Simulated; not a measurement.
## Property card for BaTiO₃

BaTiO$_{3}$:
```cif
data_BaO3Ti
_chemical_formula_sum 'Ba1 Ti1 O3'
_space_group_name_H-M_alt 'P 1'
_space_group_IT_number 1
_cell_length_a 3.97020
_cell_length_b 3.97020
_cell_length_c 3.97020
_cell_angle_alpha 90.000
_cell_angle_beta 90.000
_cell_angle_gamma 90.000
loop_
_space_group_symop_operation_xyz
  'x, y, z'
loop_
_atom_site_label
_atom_site_type_symbol
_atom_site_fract_x
_atom_site_fract_y
_atom_site_fract_z
_atom_site_occupancy
Ba1 Ba 0.50000 0.50000 0.50000 1
Ti1 Ti 0.00000 0.00000 0.00000 1
O1 O 0.50000 0.00000 0.00000 1
O2 O 0.00000 0.50000 0.00000 1
O3 O 0.00000 0.00000 0.50000 1
```

Space group Pm-3m (No. 221), cubic perovskite; conventional cell a = b = c = 3.970 Å, α = β = γ = 90.00°.

Method: PBEsol (plane waves, PAW). Geometry: relaxed at this level of theory. Other levels are named where they apply.

### Cell and energy

```json
{
 "volume_per_atom": "12.52 Å³",
 "density": "6.19 g/cm³",
 "Formation energy from the elements (no fitted shifts)": "-3.18 eV/atom"
}
```

### Electronic structure

```json
{
 "band_gap": "1.82 eV (indirect)",
 "valence_band_maximum": "at R",
 "conduction_band_minimum": "at Γ",
 "smallest_direct_gap_on_the_standard_path": "1.89 eV",
 "Electron effective mass, band 1 of 3 at the edge": "7.1 along [100], 0.88 along [110], 0.68 along [111] (mₑ)",
 "Electron effective mass, band 2 of 3 at the edge": "0.39 along [100], 0.64 along [110], 0.53 along [111] (mₑ)",
 "Electron effective mass, band 3 of 3 at the edge": "0.39 along [100], 0.39 along [110], 0.53 along [111] (mₑ)",
 "Electron effective mass with spin–orbit coupling, band 1 of 2 at the edge": "1.1 along [100], 0.75 along [110], 0.62 along [111] (mₑ)",
 "Electron effective mass with spin–orbit coupling, band 2 of 2 at the edge": "0.39 along [100], 0.46 along [110], 0.52 along [111] (mₑ)",
 "HSE06 gap on the PBEsol cell": "3.26 eV",
 "Gap with spin–orbit coupling": "1.80 eV"
}
```

### Mechanics

```json
{
 "Bulk modulus (Birch–Murnaghan fit)": "180 GPa",
 "Pressure derivative B′": "4.5",
 "Elastic constants (relaxed ions, GPa)": "C11 = 319, C12 = 111, C44 = 126",
 "mechanical_stability": "stable (all eigenvalues of C positive)",
 "hill_bulk_and_shear_moduli": "180 and 117 GPa",
 "Young's modulus": "288 GPa",
 "Poisson's ratio": "0.23",
 "debye_temperature_from_the_elastic_constants": "617 K"
}
```

### Dielectric response

```json
{
  "Electronic dielectric constant ε∞ (DFPT)": "6.73",
  "Born charges (a third of the trace)": "Ba +2.78, Ti +7.34, O -3.37 e"
}
```

### Phonons

```json
{
 "Highest zone-centre frequency (without LO–TO term)": "467 cm⁻¹",
 "zone_centre_stability": "unstable, softest mode 189i cm⁻¹",
 "dynamical_stability_on_the_path": "unstable, down to 192i cm⁻¹"
}
```

Measured values beside these (the calculation is for a static lattice, so differences also hold thermal and zero-point effects unless the basis says static lattice):

| quantity | measured | PBEsol | basis and source |
|---|---|---|---|
| gap (eV) | 3.20 | 1.82 (1.80 with spin–orbit coupling); HSE06 3.26 | temperature not stated; as given in Yu-ichiro Matsushita, Kazuma Nakamura, Atsushi Oshiyama, Physical Review B (2011), arXiv:1104.2769 |
| a (Å) | 4.001 | 3.970 | high temperature; as given in Yubo Zhang, Jianwei Sun, John P. Perdew et al., Physical review. B. (2017), arXiv:1702.04817 |
| B₀ (GPa) | 162 | 180 | temperature not stated; as given in Yu-ichiro Matsushita, Kazuma Nakamura, Atsushi Oshiyama, Physical Review B (2011), arXiv:1104.2769 |
| ε∞ | 5.40 | 6.73 | temperature not stated; as given in arXiv:cond-mat/9706294 |

This is a known high-temperature phase of the composition, computed here at zero pressure and temperature. The cell was relaxed with PBEsol under the symmetry of its start. The run is not spin-polarised. The references are the lowest solids computed at this level, not always the standard phases (solids in place of the gases). Scalar-relativistic: spin–orbit coupling is off unless named, which matters more the heavier the elements.

Potentials: the earlier of the program's two PAW sets. The files were generated under PBE; for other functionals the program regenerates the frozen cores, and for LDA and PBEsol the local potential too.
